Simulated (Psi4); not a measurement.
**B3LYP/6-31G(d) (spherical functions) run of C6H6 (fulvene)**

Aim: the vertical ionisation energy of C6H6 (fulvene) at B3LYP/6-31G* (spherical functions), from 2 runs. 

The results are computed with Psi4 1.11.

3 further runs of the same task are left out: 2 that didn't finish, 1 set aside as unsound or not needed.

**Measured values to compare with.**

NIST CCCBDB quotes, for the gas: dipole moment 0.42 D.

The runs below are set against these values where they give the same quantity.

### Step 1. The molecule

The species is C6H6 (12 atoms), meant as a singlet with charge 0. SMILES: `C=C1C=CC=C1`. The shape is that of a PBE0-D4/def2-TZVP optimisation.

Bond lengths: C1–C2 1.336 Å, C2–C3 1.465 Å, C3–C4 1.346 Å, C4–C5 1.466 Å, C2–C6 1.465 Å, C5–C6 1.346 Å, C1–H7 1.084 Å, C1–H8 1.084 Å, C3–H9 1.081 Å, C4–H10 1.082 Å, C5–H11 1.082 Å, C6–H12 1.081 Å. Some angles: C1–C2–C3 126.8°, C1–C2–C6 126.8°, C3–C2–C6 106.3°, C2–C3–C4 107.8°, C3–C4–C5 109.0°, C4–C5–C6 109.0°, C2–C6–C5 107.8°, C2–C1–H7 121.3°, C2–C1–H8 121.3°, C2–C3–H9 124.6°.

### Step 2. Energy and forces at B3LYP/6-31G(d) (spherical functions)

The input, c6h6.inp:

```
memory 1600 MB

molecule molecule1 {
  0 1
  C     -1.54598494    -3.01902646     1.71322570
  C     -0.51003708    -1.01629471     0.57731133
  C      1.23380219     0.81333812     1.70566680
  C      1.82320777     2.52750869    -0.07880158
  C      0.49416338     1.88481284    -2.42395170
  C     -0.89119484    -0.21429494    -2.04411675
  H     -2.82211699    -4.27040310     0.71148189
  H     -1.14404020    -3.45857675     3.67381656
  H      1.89426147     0.74568593     3.63658895
  H      3.07061598     4.13150823     0.14475302
  H      0.62965674     2.95099632    -4.16287768
  H     -2.08701353    -1.17956705    -3.38884586
  units au
  symmetry c1
}

set globals {
  basis 6-31G*
  puream true
  e_convergence 1e-09
  d_convergence 1e-08
  scf_type pk
  dft_radial_points 99
  dft_spherical_points 590
}

result, w = gradient('b3lyp', return_wfn=True)
oeprop(w, 'LOWDIN_CHARGES', 'MULLIKEN_CHARGES', 'DIPOLE', title='B3LYP')
print_variables()
```

Command:

```
$ psi4 -n 1 c6h6.inp c6h6.out
```

c6h6.out:

```text
[...]
  Running in c1 symmetry.
[...]
  Nuclear repulsion =  201.663546934606927
[...]
  Multiplicity = 1
[...]
  Nalpha       = 21
  Nbeta        = 21
[...]
    Number of basis functions: 96
[...]
   @RKS iter   1:  -231.84328182569934   -1.34357e-01   7.87247e-03 ADIIS/DIIS
[...]
   @RKS iter  12:  -232.18598645631920   -1.25056e-12   8.39188e-09 DIIS
[...]
    Orbital Energies [Eh]
    ---------------------
    Doubly Occupied:
       1A    -10.194050     2A    -10.190165     3A    -10.175312
       4A    -10.175088     5A    -10.168231     6A    -10.168218
       7A     -0.862014     8A     -0.754662     9A     -0.703492
      10A     -0.628311    11A     -0.539278    12A     -0.526642
      13A     -0.500131    14A     -0.438862    15A     -0.396864
      16A     -0.388463    17A     -0.365900    18A     -0.363630
      19A     -0.341055    20A     -0.254576    21A     -0.213096
[...]
  @RKS Final Energy:  -232.18598645631920
   => Energetics <=
    Nuclear Repulsion Energy =            201.6635469346069272
    One-Electron Energy =                -710.7422345445603469
    Two-Electron Energy =                 305.0639760572673254
    DFT Exchange-Correlation Energy =     -28.1712749036330621
    Empirical Dispersion Energy =           0.0000000000000000
    VV10 Nonlocal Energy =                  0.0000000000000000
    Total Energy =                       -232.1859864563191422
[...]
  -Total Gradient:
     Atom            X                  Y                   Z
    ------   -----------------  -----------------  -----------------
       1        0.002954709593     0.005750757480    -0.003303705078
       2       -0.000308444117    -0.000516629519     0.000237746430
       3       -0.001754830988     0.001083342317    -0.006962993781
       4       -0.004425987854    -0.006631825978     0.001046660952
       5       -0.001808453007    -0.005387342818     0.005742025405
       6        0.004542494563     0.004148106580     0.004135730728
       7        0.001313459150     0.001777374784     0.000025843388
       8        0.000294230887     0.001268333270    -0.001707509056
       9       -0.000496641532     0.000314662031    -0.001955634681
      10       -0.001226462267    -0.001696427810     0.000024615273
      11       -0.000293557571    -0.001240246304     0.001640402830
      12        0.001209564137     0.001130060497     0.001076716640
[...]
 Multipole Moments:
 ------------------------------------------------------------------------------------
     Multipole            Electronic (a.u.)      Nuclear  (a.u.)        Total (a.u.)
 ------------------------------------------------------------------------------------
 L = 1.  Multiply by 2.5417464519 to convert [e a0] to [Debye]
 Dipole X            :          0.3949660           -0.4862972           -0.0913312
 Dipole Y            :          0.7644372           -0.9411144           -0.1766772
 Dipole Z            :         -0.4332757            0.5334308            0.1001551
 Magnitude           :                                                    0.2226820
[...]
  Mulliken Charges: (a.u.)
   Center  Symbol    Alpha    Beta     Spin     Total
       1     C     3.20123  3.20123  0.00000 -0.40247
       2     C     2.90529  2.90529  0.00000  0.18943
       3     C     3.07802  3.07802  0.00000 -0.15604
       4     C     3.07173  3.07173  0.00000 -0.14346
       5     C     3.07172  3.07172  0.00000 -0.14344
       6     C     3.07802  3.07802  0.00000 -0.15605
       7     H     0.42294  0.42294  0.00000  0.15412
       8     H     0.42294  0.42294  0.00000  0.15412
       9     H     0.43754  0.43754  0.00000  0.12492
      10     H     0.43651  0.43651  0.00000  0.12698
      11     H     0.43651  0.43651  0.00000  0.12698
[...]
```

Wall time 47 s (1 thread of AMD EPYC 7R43 (Zen 3), shared host); peak memory 0.79 GiB.

### Step 3. The doublet cation

The input, run.py:

```python
import psi4

psi4.set_memory(1600000000)
psi4.set_num_threads(1)
psi4.core.set_output_file('run.log', False)

m = psi4.geometry("""
1 2
C     -0.818100    -1.597600     0.906600
C     -0.269900    -0.537800     0.305500
C      0.652900     0.430400     0.902600
C      0.964800     1.337500    -0.041700
C      0.261500     0.997400    -1.282700
C     -0.471600    -0.113400    -1.081700
H     -1.493400    -2.259800     0.376500
H     -0.605400    -1.830200     1.944100
H      1.002400     0.394600     1.924400
H      1.624900     2.186300     0.076600
H      0.333200     1.561600    -2.202900
H     -1.104400    -0.624200    -1.793300
symmetry c1
""")

psi4.set_options({
    'basis': '6-31G*',
    'reference': 'uks',
    'puream': True,
    'e_convergence': 1e-09,
    'd_convergence': 1e-08,
    'scf_type': 'pk',
    'dft_radial_points': 99,
    'dft_spherical_points': 590,
    'maxiter': 200,
})

e_tot = psi4.gradient("b3lyp", molecule=m)
print('gradient / Eh bohr^-1')
print(e_tot.np.round(6))
```

Command:

```
$ python run.py
```

run.log, shortened:

```text
[...]
  Running in c1 symmetry.
[...]
  Nuclear repulsion =  201.663546874712381
[...]
  Multiplicity = 2
[...]
  Nalpha       = 21
  Nbeta        = 20
[...]
    Number of basis functions: 96
[...]
   @UKS iter   1:  -231.71207834221192   -3.15339e-03   5.72641e-03 ADIIS/DIIS
[...]
   @UKS iter  16:  -231.88917721724138   -2.41585e-12   8.63046e-09 DIIS
[...]
   @S^2 Observed:                7.593493961E-01
[...]
  @UKS Final Energy:  -231.88917721724138
   => Energetics <=
    Nuclear Repulsion Energy =            201.6635468747123809
    One-Electron Energy =                -700.9043515766744576
    Two-Electron Energy =                 295.2717726189270024
    DFT Exchange-Correlation Energy =     -27.9201451342063471
    Empirical Dispersion Energy =           0.0000000000000000
    VV10 Nonlocal Energy =                  0.0000000000000000
    Total Energy =                       -231.8891772172414107
[...]
 Multipole Moments:
[...]
  -Total Gradient:
     Atom            X                  Y                   Z
    ------   -----------------  -----------------  -----------------
       1        0.005812431781     0.011282162266    -0.006438294023
       2        0.000234014175     0.000518829342    -0.000345969886
       3        0.019524776057     0.040145672438    -0.026270945722
       4       -0.001623891274    -0.036036081012     0.066779441902
       5       -0.047113806290    -0.058055493776    -0.013410426185
       6        0.023016559982     0.041859150002    -0.020132428598
       7        0.001142672196     0.001597283371    -0.000085350982
       8        0.000333091013     0.001189370325    -0.001450041096
       9       -0.001255136051    -0.000347986124    -0.002716297655
      10       -0.000834819760    -0.001589524383     0.000879766693
      11       -0.000799460040    -0.001567966248     0.000910545070
      12        0.001563975649     0.001005380362     0.002279540417
[...]
```

On the terminal:

```text
gradient / Eh bohr^-1
[[ 5.8120e-03  1.1282e-02 -6.4380e-03]
 [ 2.3400e-04  5.1900e-04 -3.4600e-04]
 [ 1.9525e-02  4.0146e-02 -2.6271e-02]
 [-1.6240e-03 -3.6036e-02  6.6779e-02]
 [-4.7114e-02 -5.8055e-02 -1.3410e-02]
 [ 2.3017e-02  4.1859e-02 -2.0132e-02]
 [ 1.1430e-03  1.5970e-03 -8.5000e-05]
 [ 3.3300e-04  1.1890e-03 -1.4500e-03]
 [-1.2550e-03 -3.4800e-04 -2.7160e-03]
 [-8.3500e-04 -1.5900e-03  8.8000e-04]
 [-7.9900e-04 -1.5680e-03  9.1100e-04]
 [ 1.5640e-03  1.0050e-03  2.2800e-03]]
```

Wall time 86 s (1 thread of AMD EPYC 7R43 (Zen 3), shared host); peak memory 0.79 GiB.

### Step 4. Summary of results

Level: B3LYP/6-31G* (spherical functions).

| quantity | value |
| --- | --- |
| singlet C6H6: total energy | -232.18599 Eh |
| singlet C6H6: dipole moment | 0.57 D |
| singlet C6H6: HOMO energy | -5.80 eV |
| singlet C6H6: LUMO energy | -1.65 eV |
| singlet C6H6: HOMO–LUMO gap | 4.15 eV |
| singlet C6H6: largest force on an atom | 0.415 eV/Å |
| doublet cation: total energy | -231.88918 Eh |
| doublet cation: HOMO energy (highest over α and β) | -12.82 eV |
| doublet cation: LUMO energy (lowest over α and β) | -10.34 eV |
| doublet cation: ⟨S²⟩ | 0.759 |
| doublet cation: largest force on an atom | 3.906 eV/Å |
| vertical ionisation energy (to the doublet cation) | 8.077 eV |

In words: Removing an electron at fixed nuclei costs 8.08 eV (186 kcal/mol). The largest force (singlet C6H6) is 0.42 eV/Å: the shape isn't a stationary point for this species at this level. −ε(HOMO) before ionisation, 5.80 eV, is 2.28 eV below this ionisation energy. Mulliken charges (singlet C6H6) run from -0.40 on C1 to +0.19 on C2. At B3LYP/6-31G*: The measured dipole moment is 0.42 D (NIST CCCBDB); the computed value is 0.15 D (35 %) too high.
